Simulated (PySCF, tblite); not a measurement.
# C₃H₃FO: geometry, infrared bands, NMR shifts, spin-spin couplings, electronic excitations and core binding energies

Aim: predict the infrared bands, NMR shifts, spin-spin couplings, electronic excitations and core binding energies of C₃H₃FO (`C=CC(=O)F`).

Programs: tblite 0.8.0 and PySCF 2.14.0, with density-fitted response routines of our own. Each step states its level of theory. These are calculated values for one molecule in the gas phase, unless marked as measured. Atoms count from 0, in the outputs and in this text.

### Step 1. The molecule as given

8 atoms, charge 0, multiplicity 1; geometry from: force field or distance geometry start.

Bonds of the start (Å): C0–C1 1.33, C1–C2 1.44, C2–O3 1.28, C2–F4 1.35, C0–H5 1.08, C0–H6 1.08, C1–H7 1.12.

### Step 2. Relaxing the molecule with GFN2-xTB

The job: settings as JSON, then the geometry in Å.

```
{"job": {"kind": "relax", "xc": "GFN2-xTB", "basis": "xTB"}, "charge": 0, "multiplicity": 1}
C      1.208500     0.155900    -0.254500
C      0.108200    -0.060400     0.459800
C     -1.222400    -0.109500    -0.096200
O     -1.467000     0.076000    -1.334100
F     -2.252800    -0.342600     0.741900
H      1.180200     0.328700    -1.323800
H      2.177000     0.179700     0.230300
H      0.277300    -0.218400     1.552000
```

Started as:

```console
> OMP_NUM_THREADS=1 python probes_run.py task.json out
```

This one command runs all jobs of the session in turn.

**Question.** This job is followed by: GFN2-xTB harmonic vibrations, gas phase; PBE0-D3(BJ)/def2-SVP geometry optimisation, gas phase; GIAO PBE0/pcSseg-1 NMR shielding, non-relativistic, gas phase; B3LYP/pcJ-1 indirect spin-spin coupling, non-relativistic, gas phase; TDDFT wB97X-D/def2-SVPD, vertical, gas phase, core orbitals frozen in the response; GIAO KT3/pcSseg-2 NMR shielding, non-relativistic, gas phase; delta-SCF UKS SCAN, pcX-2 on the ionised atom, pcseg-1 elsewhere, spin-free X2C. Predict these results of the whole session: strongest single infrared mode (GFN2-xTB); zero-point energy (GFN2-xTB); point group; rotational constants (main isotopes); ¹³C shifts against TMS (PBE0/pcSseg-1); ¹H shifts against TMS (PBE0/pcSseg-1); ¹⁷O shifts against H2O (PBE0/pcSseg-1); ¹⁹F shifts against CFCl3 (PBE0/pcSseg-1); largest coupling of the table (B3LYP/pcJ-1); lowest singlet (wB97X-D/def2-SVPD); brightest single state of those computed; lowest triplet; vertical ionisation energy (ΔSCF); vertical electron affinity (ΔSCF); C1s binding energies, SCAN/pcX-2; O1s binding energies, SCAN/pcX-2; F1s binding energies, SCAN/pcX-2; range of the shift of O3.

The runs gave:

```
                                   quantity                                                                   value
  strongest single infrared mode (GFN2-xTB)                                                   1836 cm⁻¹, 360 km/mol
               zero-point energy (GFN2-xTB)                                                           32.8 kcal/mol
                                point group                                                                      Cs
       rotational constants (main isotopes)                                                   11.00, 4.23, 3.05 GHz
     ¹³C shifts against TMS (PBE0/pcSseg-1)                                                 163.0, 149.5, 132.0 ppm
      ¹H shifts against TMS (PBE0/pcSseg-1)                                                    7.19, 6.49, 6.10 ppm
     ¹⁷O shifts against H2O (PBE0/pcSseg-1)                                                               424.2 ppm
   ¹⁹F shifts against CFCl3 (PBE0/pcSseg-1)                                                                39.5 ppm
   measured, and computed on the same scale  H7 δ 6.14, 6.10; H6 δ 6.25, 6.49; H5 δ 6.60, 7.19; F4 δ 24.0, 39.5 ppm
largest coupling of the table (B3LYP/pcJ-1)                                                ¹J(C,F) C2–F4, -405.9 Hz
         lowest singlet (wB97X-D/def2-SVPD)                                             5.25 eV (236 nm), f = 0.000
   brightest single state of those computed                                             state 2, 6.41 eV, f = 0.302
                             lowest triplet                                                                 3.85 eV
          vertical ionisation energy (ΔSCF)                                                                11.28 eV
          vertical electron affinity (ΔSCF)                        -0.02 eV (unbound: the value hangs on the basis)
           C1s binding energies, SCAN/pcX-2                                      C2 295.91, C1 291.89, C0 291.69 eV
           O1s binding energies, SCAN/pcX-2                                                            O3 538.58 eV
           F1s binding energies, SCAN/pcX-2                                                            F4 693.45 eV
                   range of the shift of O3                                                      378.9 to 424.2 ppm
```

**Reading.** Relaxing lowered the energy by 0.377 eV in 16 steps; the close pair that moved most is C2–O3, from 1.275 to 1.183 Å (GFN2-xTB). All 18 modes are real, so the xTB geometry is a minimum. The strongest single mode, at 1836 cm⁻¹, moves mainly C2 and O3. GFN2-xTB is a fitted tight-binding method: band positions and strengths are rough. Its intensities can rank the bands wrongly. Over 9 steps the energy fell by 0.054 eV; of the close pairs, C0–H6 changed most, 1.066 to 1.092 Å (PBE0/def2-SVP). Against the measured ¹H shifts the unscaled results are off by 0.29 ppm on average (signed mean +0.26, 3 signals). The one measured ¹⁹F shift is missed by +15.5 ppm (computed less measured, unscaled). Vibration, temperature and solvent are missing from the calculation, so part of the miss against the measured shifts is not the functional's. Of the pairs tabulated at B3LYP/pcJ-1, C2–F4 couples most strongly (-405.9 Hz; Fermi contact -361.3 Hz). The 3 measured couplings differ from the computed sizes by 1.3 Hz on average; vibrational averaging and surroundings are not included. The first singlet state (HOMO−1→LUMO 0.94) lies at 5.25 eV and is dark; of the 10 states computed, the strongest absorption comes from state 2 at 6.41 eV. The lowest triplet lies 1.40 eV below the lowest singlet (triplets in Tamm-Dancoff, singlets in full TDDFT). The orbital energy would give 10.78 eV for ionisation, ΔSCF gives 11.28 eV. C2 (carbonyl carbon) binds its C1s electron 4.22 eV more tightly than C0 (β carbon of a C=C–C=O unit). In ppm, O3 moves most: its shift spreads over 45.3 ppm, from 378.9 (KT3/pcSseg-2) to 424.2 (PBE0/pcSseg-1).

**Sources of the measured values.**

From Pretsch, Buehlmann, Badertscher, Structure Determination of Organic Compounds, 4th ed. (2009), for a solution: ¹H shift of H7 against TMS 6.14 ppm; ¹H shift of H6 against TMS 6.25 ppm; ¹H shift of H5 against TMS 6.6 ppm.

From E. Pretsch, P. Bühlmann, M. Badertscher, Structure Determination of Organic Compounds, 4th ed., Springer 2009, for a solution: ¹⁹F shift of F4 against CFCl3 24 ppm.

Time and hardware: 8 timed runs behind this (inputs of 8 atoms), wall time on one thread of AMD EPYC 7R43. Among them: PBE0/pcSseg-1 NMR shielding in PySCF, 4.7 s; PBE0-D3(BJ)/def2-SVP geometry optimisation in PySCF, 17 s; KT3/pcSseg-2 NMR shielding in PySCF, 21 s; TDDFT wB97X-D/def2-SVPD in PySCF, 30 s. The hosts were shared, so the times are rough.
